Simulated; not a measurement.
According to the unnamed program at the PBE+D3(BJ) level (PAW), Ni in the fcc (Cu type) structure (Fm-3m) relaxes to a = 3.479 Å. Ni has 12 nearest neighbours from 2.46 Å (cuboctahedral).

Electronic character: metallic (no gap). The magnetic state found is ferromagnetic. The net moment is 0.63 μB per atom.

Measured, for comparison: a (Å) 3.508 [static lattice; 0 K; as given in Daniel Mejia-Rodriguez, S. B. Trickey, Physical review. B. (2018), arXiv:1807.09216] against 3.479. The calculation is for a static lattice.

Symmetry was held in the PBE+D3(BJ) relaxation. Spin order of the final state: ferromagnetic, chosen from 3 collinear starts compared on coarse meshes (ties went to the first, and starts can fall back to one state), not a proven ground state. Textbook magnetic order: ferromagnetic. The pairwise dispersion correction was not fitted to metals.

Potentials: the earlier of the program's two PAW sets.
